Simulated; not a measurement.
Data sheet: InS (DFT)

InS:
```
InS
1.0
    4.88301     0.00000     0.00000
    0.00000    10.56862     0.00000
    0.00000     0.00000     3.95933
In S
4 4
Direct
  0.37788   0.62006   0.50000
  0.62212   0.37994   0.50000
  0.87788   0.87994   0.00000
  0.12212   0.12006   0.00000
  0.56159   0.84259   0.50000
  0.43841   0.15741   0.50000
  0.06159   0.65741   0.00000
  0.93841   0.34259   0.00000
```

Space group Pnnm (No. 58); conventional cell a = 4.8830 Å, b = 10.5686 Å, c = 3.9593 Å, α = β = γ = 90.00°.

Method: HSE06 in a plane-wave PAW code. Structure relaxed to zero pressure with the same functional. Other levels are named where they apply.

**Cell and energy**

```json
{
  "volume_per_atom": "25.54 Å³",
  "density": "4.77 g/cm³"
}
```

**Electronic structure**

```json
{
  "band_gap": "2.52 eV (indirect)",
  "valence_band_maximum": "on the Γ–X line, 67 % of the way from Γ (k = 0.333, 0.000, 0.000 in fractions of the reciprocal vectors)",
  "conduction_band_minimum": "on the Y–Γ line, 47 % of the way from Y (k = 0.000, 0.266, 0.000 in fractions of the reciprocal vectors) (2 equivalent valleys)",
  "smallest_direct_gap_on_the_standard_path": "2.64 eV"
}
```

**Mechanics**

```json
{
 "Bulk modulus (Birch–Murnaghan fit)": "11.7 GPa",
 "Pressure derivative B′": "12.8"
}
```

**Charges**

```json
{
 "bader_charges": "In +0.97, S -0.97 e"
}
```

Measured values beside these (the calculation is for a static lattice, so differences also hold thermal and zero-point effects unless the basis says static lattice):

```tsv
quantity	measured	HSE06	basis and source
gap (eV)	2.09	2.52 (no spin–orbit coupling)	optical gap; room temperature; as given in Pallavi Kushwaha, Anuradha Patra, E. Anjali et al., Optical Materials (2013), arXiv:1309.7485
```

The workflow started from a Materials Project entry (that database holds measured and hypothetical structures alike); the Crystallography Open Database files this formula in space group No. 58, but the cells were not matched. Its standing as an ambient phase is unchecked. Symmetry was held in the HSE06 relaxation; whether a distortion lowers the energy is not shown. The hybrid was solved on a coarse mesh, the path and, where they were found, the r²SCAN edge points; its band edges are the extreme levels among these. Spin–orbit coupling is left out wherever it is not named.

Potentials: the later of the program's two PAW sets.
